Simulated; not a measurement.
In DFT-r²SCAN with PAW potentials, P in the black phosphorus structure (Cmce) relaxes to a = 3.300 Å, b = 11.017 Å, c = 4.557 Å. P has 3 nearest neighbours from 2.21 Å (trigonal pyramidal).

The Kohn–Sham gap is 0.25 eV (direct).

The bulk modulus is 16.5 GPa.

Measured, for comparison: gap (eV) 0.35 [temperature not stated; as given in arXiv:1807.05623] against 0.25; V (Å³/atom) 18.97 [temperature not stated; as given in S. Appalakondaiah, G. Vaitheeswaran, S. Lebègue et al., Physical Review B (2012), arXiv:1211.3512] against 20.71; B₀ (GPa) 29.8 [room temperature; as given in Hermann Muhammad, Mohamed Mezouar, Gaston Garbarino et al., Nanoscale (2024), arXiv:2307.07533] against 16.5. The calculation is for a static lattice.

Symmetry was held in the r²SCAN relaxation. A crystal of weakly bound layers computed without a dispersion correction: the cell and the soft elastic constants depend strongly on that.

Potentials: the later of the program's two PAW sets.
